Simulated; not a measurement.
System: rock-salt CaTe. Method: PBE0-D3(BJ) (plane waves, PAW).

Run with plane-wave cutoff 460 eV, 8×8×8 k mesh, Fermi–Dirac smearing 0.01 eV, scalar-relativistic PAW data made under PBE.

Pressure at four volumes; x = ln(V/30.704 Å³). One pressure is withheld.

```
V (Å³/atom)        x  P (GPa)
-----------  -------  -------
29.169       -0.0513        ?
29.936       -0.0253     1.26
30.704        0.0000     0.07
32.239        0.0488    -1.90
```

### Question
Pass a parabola P(x) through the three rows shown, estimate the bulk modulus and its pressure derivative near zero pressure, and predict the withheld pressure.

### Answer
Slopes between the rows: (0.07 − (1.26))/(0.0000 − (-0.0253)) = -47.04 and (-1.90 − (0.07))/(0.0488 − (0.0000)) = -40.37 GPa. Their difference over the span 0.0741 is c = 6.67/0.0741 = 90.0 GPa, so P(x) = 1.26 + (-47.04)(x − (-0.0253)) + 90.0 (x − (-0.0253))(x − (0.0000)). At the middle row B = −dP/dx = −[-47.04 + 90.0 × 0.0253] = 44.8 GPa, and B′ = dB/dP = 2c/B = 4.0. At x = -0.0513 the parabola gives 2.60 GPa; the run gives 2.61 GPa. The Birch–Murnaghan fit to the energies at all volumes has B0 = 44.3 GPa and B′ = 4.1.

Measured, for comparison: bulk modulus 41.8 GPa (temperature not stated, no zero-point or thermal correction; as tabulated in Roshan et al. (2021), arXiv:2110.13857). Computed (rounded) less measured: bulk modulus +6 %. A static lattice is as a rule a little smaller and stiffer than an uncorrected measurement, which narrows the difference in the bulk modulus and would widen misses of the other sign.

Spin–orbit coupling is not included.
